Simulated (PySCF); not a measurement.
H$_{3}$P, charge -1, doublet, at the geometry of the source list (a state made from the parent by changing its charge; the spin is typed, not shown lowest) (in this run its highest filled SCF level lies above zero, so its values depend strongly on the basis, on diffuse functions most of all); B3LYP/cc-pVDZ in PySCF.

PySCF was given this input:
```python
from pyscf import gto, scf, dft

mol = gto.M(
    atom='''
P     0.040100   -0.013800    0.574800
H    -0.471100    1.063100   -0.134300
H     1.130900   -0.125900   -0.274500
H    -0.699900   -0.923400   -0.166000
''',
    basis='cc-pvdz',
    charge=-1,
    spin=1,
    verbose=4,
)

mf = dft.UKS(mol)
mf.xc = 'b3lyp'
mf.grids.atom_grid = (30, 110)
mf.kernel()
mf.analyze()
```

Output, abridged:

```
PySCF version 2.14.0

[INPUT] verbose = 4
[INPUT] num. atoms = 4
[INPUT] num. electrons = 19
[INPUT] charge = -1
[INPUT] spin (= nelec alpha-beta = 2S) = 1
[INPUT] symmetry False subgroup None
[INPUT] Mole.unit = angstrom
[INPUT] Symbol           X                Y                Z      unit          X                Y                Z       unit  Magmom
[INPUT]  1 P      0.040100000000  -0.013800000000   0.574800000000 AA    0.075778017595  -0.026078220519   1.086214576400 Bohr   0.0
[INPUT]  2 H     -0.471100000000   1.063100000000  -0.134300000000 AA   -0.890249977283   2.008967843025  -0.253790218529 Bohr   0.0
[INPUT]  3 H      1.130900000000  -0.125900000000  -0.274500000000 AA    2.137091274271  -0.237916519083  -0.518729821193 Bohr   0.0
[INPUT]  4 H     -0.699900000000  -0.923400000000  -0.166000000000 AA   -1.322619314583  -1.744973103423  -0.313694536678 Bohr   0.0

nuclear repulsion = 17.9624430587561
number of shells = 14
number of NR pGTOs = 62
number of NR cGTOs = 33
basis = cc-pvdz
ecp = {}

******** <class 'pyscf.dft.uks.UKS'> ********
method = UKS
initial guess = minao
damping factor = 0
level_shift factor = 0
DIIS = <class 'pyscf.scf.diis.CDIIS'>
diis_start_cycle = 1
diis_space = 8
diis_damp = 0
SCF conv_tol = 1e-09
SCF conv_tol_grad = None
SCF max_cycles = 50
direct_scf = True
direct_scf_tol = 1e-13
number electrons alpha = 10  beta = 9
XC library pyscf.dft.libxc version 7.1.2
    S. Lehtola, C. Steigemann, M. J. T. Oliveira, and M. A. L. Marques,  SoftwareX 7, 1–5 (2018)
XC functionals = b3lyp
    P. J. Stephens, F. J. Devlin, C. F. Chabalowski, and M. J. Frisch,  J. Phys. Chem. 98, 11623 (1994)
radial grids:
    Treutler-Ahlrichs [JCP 102, 346 (1995); DOI:10.1063/1.469408] (M4) radial grids

becke partition: Becke, JCP 88, 2547 (1988); DOI:10.1063/1.454033
pruning grids: <function nwchem_prune>
grids dens level: 3
symmetrized grids: False
atomic radii adjust function: <function treutler_atomic_radii_adjust>
User specified grid scheme (30, 110)
small_rho_cutoff = 0
Set gradient conv threshold to 3.16228e-05
tot grids = 9880
init E= -343.030600200408

cycle= 1 E= -342.98888018998  delta_E= 0.0417  |g|= 0.197  |ddm|= 3.03
cycle= 2 E= -343.002279077466  delta_E= -0.0134  |g|= 0.177  |ddm|= 1.87
cycle= 3 E= -343.024892938787  delta_E= -0.0226  |g|= 0.00786  |ddm|= 0.608
cycle= 4 E= -343.024964739137  delta_E= -7.18e-05  |g|= 0.00356  |ddm|= 0.144
cycle= 5 E= -343.02498965386  delta_E= -2.49e-05  |g|= 0.00132  |ddm|= 0.089
cycle= 6 E= -343.025010329578  delta_E= -2.07e-05  |g|= 0.00121  |ddm|= 0.141
cycle= 7 E= -343.025023043237  delta_E= -1.27e-05  |g|= 0.00106  |ddm|= 0.0921
cycle= 8 E= -343.025058841  delta_E= -3.58e-05  |g|= 0.000958  |ddm|= 0.295
cycle= 9 E= -343.02509602529  delta_E= -3.72e-05  |g|= 0.000888  |ddm|= 0.342
cycle= 10 E= -343.025092513833  delta_E= 3.51e-06  |g|= 0.000902  |ddm|= 0.0291
cycle= 11 E= -343.025108180868  delta_E= -1.57e-05  |g|= 0.000867  |ddm|= 0.119
cycle= 12 E= -343.025104185198  delta_E= 4e-06  |g|= 0.000933  |ddm|= 0.0446
cycle= 13 E= -343.025041903537  delta_E= 6.23e-05  |g|= 0.000856  |ddm|= 0.511
cycle= 14 E= -343.024979841616  delta_E= 6.21e-05  |g|= 0.00199  |ddm|= 0.737
cycle= 15 E= -343.024947912551  delta_E= 3.19e-05  |g|= 0.00467  |ddm|= 0.326
cycle= 16 E= -343.0249588587  delta_E= -1.09e-05  |g|= 0.00334  |ddm|= 0.0279
cycle= 17 E= -343.024964854645  delta_E= -6e-06  |g|= 0.0023  |ddm|= 0.0388
cycle= 18 E= -343.024964399435  delta_E= 4.55e-07  |g|= 0.001  |ddm|= 0.288
cycle= 19 E= -343.024965102174  delta_E= -7.03e-07  |g|= 0.000309  |ddm|= 0.106
cycle= 20 E= -343.024965175425  delta_E= -7.33e-08  |g|= 0.000209  |ddm|= 0.0131
cycle= 21 E= -343.024965179363  delta_E= -3.94e-09  |g|= 0.000107  |ddm|= 0.0353
cycle= 22 E= -343.024965192192  delta_E= -1.28e-08  |g|= 7.63e-06  |ddm|= 0.00302
cycle= 23 E= -343.024965189932  delta_E= 2.26e-09  |g|= 4.45e-06  |ddm|= 0.0067
cycle= 24 E= -343.024965189929  delta_E= 2.5e-12  |g|= 1.14e-06  |ddm|= 0.000358
Extra cycle  E= -343.024965189937  delta_E= -8.13e-12  |g|= 8.97e-07  |ddm|= 4.3e-05
converged SCF energy = -343.024965189937  <S^2> = 0.75303954  2S+1 = 2.0030372
**** SCF Summaries ****
Total Energy =                        -343.024965189937234
Nuclear Repulsion Energy =              17.962443058756147
One-electron Energy =                 -514.086650971921358
Two-electron Energy =                  153.099242723227974
Two-electron Coulomb Energy =          177.723711970567706
DFT Exchange-Correlation Energy =      -24.624469247339746
**** MO energy ****
                             alpha | beta                alpha | beta
MO #1   energy= -76.801450388657   | -76.8002244274836  occ= 1 | 1
MO #2   energy= -6.27061113606896  | -6.26928398089205  occ= 1 | 1
MO #3   energy= -4.43375018351372  | -4.43308922899868  occ= 1 | 1
MO #4   energy= -4.43141526227323  | -4.42913347444394  occ= 1 | 1
MO #5   energy= -4.42956465187226  | -4.42662614881555  occ= 1 | 1
MO #6   energy= -0.384676624535202 | -0.374059362043493 occ= 1 | 1
MO #7   energy= -0.129449844527975 | -0.12265351335259  occ= 1 | 1
MO #8   energy= -0.123866635025037 | -0.101674767016867 occ= 1 | 1
MO #9   energy= -0.0187667633409885 | -0.000405098420387606 occ= 1 | 1
MO #10  energy= 0.222939039498856  | 0.276498878554979  occ= 1 | 0
MO #11  energy= 0.269562326870505  | 0.291179369415341  occ= 0 | 0
MO #12  energy= 0.277410024235453  | 0.312525318595013  occ= 0 | 0
MO #13  energy= 0.522947359443079  | 0.528067350957546  occ= 0 | 0
MO #14  energy= 0.526671176563498  | 0.542375991096779  occ= 0 | 0
MO #15  energy= 0.652927313509105  | 0.660701759929245  occ= 0 | 0
MO #16  energy= 0.697219280542059  | 0.701520548246461  occ= 0 | 0
MO #17  energy= 0.699163500668249  | 0.715651037913801  occ= 0 | 0
MO #18  energy= 0.706316141822604  | 0.718682014829444  occ= 0 | 0

To work with the spin densities directly, `use mulliken_meta_spin()` only printing them here.

 ** Mulliken spin pop alpha/beta on meta-lowdin orthogonal AOs **
 ** Mulliken Spin Density (per AO)  **
spin_pop of  0 P 1s        0.00000
spin_pop of  0 P 2s        0.00007
spin_pop of  0 P 3s        0.00411
spin_pop of  0 P 4s        0.00062
spin_pop of  0 P 2px       0.00002
spin_pop of  0 P 2py       0.00001
spin_pop of  0 P 2pz      -0.00000
spin_pop of  0 P 3px       0.29251
spin_pop of  0 P 3py       0.16225
spin_pop of  0 P 3pz      -0.01723
spin_pop of  0 P 4px       0.02758
spin_pop of  0 P 4py       0.01523
spin_pop of  0 P 4pz      -0.00018
spin_pop of  0 P 3dxy      0.00026
spin_pop of  0 P 3dyz      0.00035
spin_pop of  0 P 3dz^2     0.00040
spin_pop of  0 P 3dxz      0.00137
spin_pop of  0 P 3dx2-y2    0.00419
spin_pop of  1 H 1s        0.19273
spin_pop of  1 H 2s        0.06679
spin_pop of  1 H 2px       0.00019
spin_pop of  1 H 2py      -0.00038
spin_pop of  1 H 2pz      -0.00027
spin_pop of  2 H 1s        0.19136
spin_pop of  2 H 2s        0.06623
spin_pop of  2 H 2px      -0.00026
spin_pop of  2 H 2py       0.00015
spin_pop of  2 H 2pz      -0.00034
spin_pop of  3 H 1s       -0.00809
spin_pop of  3 H 2s        0.00013
spin_pop of  3 H 2px       0.00024
spin_pop of  3 H 2py       0.00012
spin_pop of  3 H 2pz      -0.00016
 ** Mulliken Spin Density (per atom)  **
spin density of  0 P =      0.49156
spin density of  1 H =      0.25906
spin density of  2 H =      0.25714
spin density of  3 H =     -0.00776
 ** Mulliken pop alpha/beta on meta-lowdin orthogonal AOs **
 ** Mulliken pop       alpha | beta **
pop of  0 P 1s        0.99999 | 0.99999
pop of  0 P 2s        0.99911 | 0.99904
pop of  0 P 3s        0.78638 | 0.78227
pop of  0 P 4s        0.00432 | 0.00370
pop of  0 P 2px       0.99994 | 0.99993
pop of  0 P 2py       0.99993 | 0.99993
pop of  0 P 2pz       0.99994 | 0.99994
pop of  0 P 3px       0.74532 | 0.45281
pop of  0 P 3py       0.61306 | 0.45081
pop of  0 P 3pz       0.73126 | 0.74849
pop of  0 P 4px       0.03056 | 0.00299
pop of  0 P 4py       0.01825 | 0.00301
pop of  0 P 4pz       0.00267 | 0.00284
pop of  0 P 3dxy      0.00144 | 0.00118
pop of  0 P 3dyz      0.00365 | 0.00330
pop of  0 P 3dz^2     0.00131 | 0.00092
pop of  0 P 3dxz      0.00535 | 0.00397
pop of  0 P 3dx2-y2    0.00531 | 0.00112
pop of  1 H 1s        0.69422 | 0.50150
pop of  1 H 2s        0.06852 | 0.00173
pop of  1 H 2px       0.00050 | 0.00030
pop of  1 H 2py       0.00066 | 0.00104
pop of  1 H 2pz       0.00051 | 0.00077
pop of  2 H 1s        0.69308 | 0.50172
pop of  2 H 2s        0.06796 | 0.00172
pop of  2 H 2px       0.00077 | 0.00103
pop of  2 H 2py       0.00025 | 0.00009
pop of  2 H 2pz       0.00064 | 0.00099
pop of  3 H 1s        0.52132 | 0.52940
pop of  3 H 2s        0.00165 | 0.00152
pop of  3 H 2px       0.00072 | 0.00048
pop of  3 H 2py       0.00075 | 0.00064
pop of  3 H 2pz       0.00066 | 0.00082
In total            10.00000 | 9.00000
 ** Mulliken atomic charges   ( Nelec_alpha | Nelec_beta ) **
charge of  0P =     -0.40405  (     7.94780      7.45624 )
charge of  1H =     -0.26973  (     0.76440      0.50534 )
charge of  2H =     -0.26826  (     0.76270      0.50556 )
charge of  3H =     -0.05796  (     0.52510      0.53286 )

WARN: System has nonzero charge -1; the dipole moment is origin-dependent.
Location of origin: [0. 0. 0.]

Dipole moment(X, Y, Z, Debye): -0.48954, -0.42092, -2.08066
```
